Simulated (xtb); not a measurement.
xtb input (GFN2-xTB):

```bash
xtb mol.xyz --gfn 2 --sp --chrg 0 --uhf 1
```
mol.xyz:
```
10

C      0.90001168    -0.66433439     0.02335932
C      2.36193785    -0.21789905     0.03889303
C     -0.02985148     0.48153405    -0.11870900
H      0.66048486    -1.21536743     0.93914298
H      0.74173108    -1.38036463    -0.79710809
H      3.02621892    -1.07787422     0.13048143
Cl    -1.72048215     0.22932973     0.03836588
H      2.62212239     0.30829953    -0.88178346
H      2.55810446     0.45311887     0.87669814
H      0.24694646     1.41777863    -0.58091097
```

Output:

```
-----------------------------------------------------------
     |                   =====================                   |
     |                           x T B                           |
     |                   =====================                   |
     |                         S. Grimme                         |
     |          Mulliken Center for Theoretical Chemistry        |
     |                    University of Bonn                     |
      -----------------------------------------------------------

   xtb is free software: you can redistribute it and/or modify it under
   the terms of the GNU Lesser General Public License as published by
   the Free Software Foundation, either version 3 of the License, or
   (at your option) any later version.

   xtb is distributed in the hope that it will be useful,
   but WITHOUT ANY WARRANTY; without even the implied warranty of
   MERCHANTABILITY or FITNESS FOR A PARTICULAR PURPOSE.  See the
   GNU Lesser General Public License for more details.

   Cite this work as:
   * C. Bannwarth, E. Caldeweyher, S. Ehlert, A. Hansen, P. Pracht,
     J. Seibert, S. Spicher, S. Grimme, WIREs Comput. Mol. Sci., 2020, 11,
     e01493. DOI: 10.1002/wcms.1493

   for GFN2-xTB:
   * C. Bannwarth, S. Ehlert and S. Grimme., J. Chem. Theory Comput., 2019,
     15, 1652-1671. DOI: 10.1021/acs.jctc.8b01176
   for GFN1-xTB:
   * S. Grimme, C. Bannwarth, P. Shushkov, J. Chem. Theory Comput., 2017,
     13, 1989-2009. DOI: 10.1021/acs.jctc.7b00118
   for GFN0-xTB:
   * P. Pracht, E. Caldeweyher, S. Ehlert, S. Grimme, ChemRxiv, 2019, preprint.
     DOI: 10.26434/chemrxiv.8326202.v1
   for GFN-FF:
   * S. Spicher and S. Grimme, Angew. Chem. Int. Ed., 2020, 59, 15665-15673.
     DOI: 10.1002/anie.202004239

   for ALPB and GBSA implicit solvation:
   * S. Ehlert, M. Stahn, S. Spicher, S. Grimme, J. Chem. Theory Comput.,
     2021, 17, 4250-4261. DOI: 10.1021/acs.jctc.1c00471

   for ddCOSMO and CPCM-X implicit solvation:
   * M. Stahn, S. Ehlert, S. Grimme, J. Phys. Chem. A,
     2023, XX, XXXX-XXXX. DOI: 10.1021/acs.jpca.3c04382

   for DFT-D4:
   * E. Caldeweyher, C. Bannwarth and S. Grimme, J. Chem. Phys., 2017,
     147, 034112. DOI: 10.1063/1.4993215
   * E. Caldeweyher, S. Ehlert, A. Hansen, H. Neugebauer, S. Spicher,
     C. Bannwarth and S. Grimme, J. Chem. Phys., 2019, 150, 154122.
     DOI: 10.1063/1.5090222
   * E. Caldeweyher, J.-M. Mewes, S. Ehlert and S. Grimme, Phys. Chem. Chem. Phys.
     2020, 22, 8499-8512. DOI: 10.1039/D0CP00502A

   for sTDA-xTB:
   * S. Grimme and C. Bannwarth, J. Chem. Phys., 2016, 145, 054103.
     DOI: 10.1063/1.4959605

   in the mass-spec context:
   * V. Asgeirsson, C. Bauer and S. Grimme, Chem. Sci., 2017, 8, 4879.
[...]
         :: total energy             -13.957541799118 Eh    ::
         :: gradient norm              0.012591602872 Eh/a0 ::
         :: HOMO-LUMO gap              4.968062909942 eV    ::
         ::.................................................::
         :: SCC energy               -14.095756392851 Eh    ::
         :: -> isotropic ES            0.004015711906 Eh    ::
         :: -> anisotropic ES          0.001144580118 Eh    ::
         :: -> anisotropic XC          0.006792863475 Eh    ::
         :: -> dispersion             -0.004717561697 Eh    ::
         :: repulsion energy           0.138214593733 Eh    ::
         :: add. restraining           0.000000000000 Eh    ::
         :: total charge               0.000000000000 e     ::
         :::::::::::::::::::::::::::::::::::::::::::::::::::::

           -------------------------------------------------
          |                Property Printout                |
           -------------------------------------------------

    * Orbital Energies and Occupations

         #    Occupation            Energy/Eh            Energy/eV
      -------------------------------------------------------------
         1        2.0000           -1.0550913             -28.7105
         2        2.0000           -0.6320478             -17.1989
         3        2.0000           -0.5944639             -16.1762
         4        2.0000           -0.5676328             -15.4461
         5        2.0000           -0.5182416             -14.1021
         6        2.0000           -0.5143209             -13.9954
         7        2.0000           -0.5025443             -13.6749
         8        2.0000           -0.4671323             -12.7113
         9        2.0000           -0.4613756             -12.5547
        10        2.0000           -0.4576994             -12.4546
        11        2.0000           -0.4384829             -11.9317
        12        2.0000           -0.4163648             -11.3299
        13        1.0000           -0.3118723              -8.4865 (HOMO)
        14                         -0.1292993              -3.5184 (LUMO)
        15                          0.0129598               0.3527
        16                          0.0190147               0.5174
        17                          0.0192472               0.5237
        18                          0.0277401               0.7548
        19                          0.0986306               2.6839
        20                          0.1201278               3.2688
        21                          0.1418847               3.8609
        22                          0.1465823               3.9887
        23                          0.1722564               4.6873
        24                          0.2170739               5.9069
       ...                                ...                  ...
        27                          0.3135307               8.5316
      -------------------------------------------------------------
                  HL-Gap            0.1825730 Eh            4.9681 eV
             Fermi-level           -0.2923522 Eh           -7.9553 eV

     #   Z          covCN         q      C6AA      α(0)
     1   6 C        3.818    -0.051    21.466     6.594
     2   6 C        3.752    -0.107    22.614     6.781
     3   6 C        2.799    -0.007    28.188     8.698
     4   1 H        0.924     0.061     2.185     2.311
     5   1 H        0.923     0.059     2.206     2.323
     6   1 H        0.924     0.045     2.389     2.417
     7  17 Cl       0.909    -0.140   103.517    15.565
     8   1 H        0.924     0.042     2.424     2.435
     9   1 H        0.924     0.045     2.384     2.414
    10   1 H        0.926     0.053     2.278     2.360

 Mol. C6AA /au·bohr⁶  :       1152.850022
 Mol. C8AA /au·bohr⁸  :      31076.949487
 Mol. α(0) /au        :         51.898372

Wiberg/Mayer (AO) data.
largest (>0.10) Wiberg bond orders for each atom

 ---------------------------------------------------------------------------
     #   Z sym  total        # sym  WBO       # sym  WBO       # sym  WBO
 ---------------------------------------------------------------------------
     1   6 C    3.997 --     3 C    1.076     2 C    1.012     4 H    0.953
                             5 H    0.931
     2   6 C    3.995 --     1 C    1.012     9 H    0.987     8 H    0.987
                             6 H    0.986
     3   6 C    3.286 --     7 Cl   1.161     1 C    1.076    10 H    0.973
     4   1 H    0.996 --     1 C    0.953
     5   1 H    0.994 --     1 C    0.931
     6   1 H    0.998 --     2 C    0.986
     7  17 Cl   1.226 --     3 C    1.161
     8   1 H    0.998 --     2 C    0.987
     9   1 H    0.998 --     2 C    0.987
    10   1 H    0.997 --     3 C    0.973
 ---------------------------------------------------------------------------

Topologies differ in total number of bonds
Writing topology from bond orders to xtbtopo.mol

molecular dipole:
                 x           y           z       tot (Debye)
 q only:        0.756      -0.140      -0.042
   full:        0.620      -0.146      -0.111       1.643
molecular quadrupole (traceless):
                xx          xy          yy          xz          yz          zz
 q only:       -0.930      -0.053       0.900       0.081      -0.254       0.030
  q+dip:       -1.893      -0.319       1.598      -0.037      -0.694       0.295
   full:       -1.012      -0.135       0.944      -0.036      -0.464       0.068

           -------------------------------------------------
          | TOTAL ENERGY              -13.957541799118 Eh   |
          | GRADIENT NORM               0.012591602872 Eh/α |
          | HOMO-LUMO GAP               4.968062909942 eV   |
           -------------------------------------------------

------------------------------------------------------------------------
------------------------------------------------------------------------
 total:
Note: The following floating-point exceptions are signalling: IEEE_UNDERFLOW_FLAG IEEE_DENORMAL
normal termination of xtb
 SCF:
```
